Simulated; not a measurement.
Ladder of methods for the bulk modulus of rhombohedral A7 Sb

Reference value: 39.5 GPa (measured, copied from a table, unchecked, extrapolated to 0 K and zero-point effects removed; as tabulated in Lejaeghere et al. (2013), arXiv:1204.2733).

| level (code) | value (GPa) | cell (Å³/atom) | error (%) |
|---|---|---|---|
| LDA | 45.2 | 29.13 | +14.4 |
| PBE | 29.8 | 31.85 | -25 |
| PBE+SOC | 29.3 | 31.97 | -26 |
| PBE-D4 | 43.0 | 29.72 | +8.9 |
| r²SCAN+SOC | 27.5 | 31.66 | -30 |

Once the reference is moved by up to 10.0 % (a margin picked here for doubts on the reference and the settings) and values within 1.7 % count as equal, the nearest can be PBE-D4 (+8.9 %), PBE (-25 %) or PBE+SOC (-26 %). By the same margin the farthest can be r²SCAN+SOC (-30 %) or LDA (+14.4 %).

LDA: LDA has no dispersion term either, though it tends to give short spacings of layers, chains or molecules. PBE, PBE+SOC: for a layered or molecular solid the relaxed cell lies over 5 % above the published volume, where the minimum can be shallow. PBE, PBE+SOC, r²SCAN+SOC: the cell comes from a level without a dispersion term, which matters for the spacing of layers, chains or molecules. Each level is taken at its own relaxed cell. Cutoffs differ between the levels. The program's density-functional and Hartree–Fock values are scalar-relativistic unless marked +SOC, with PAW data made under PBE.

Differences are worked out from the printed values.

The program is an electronic-structure code.
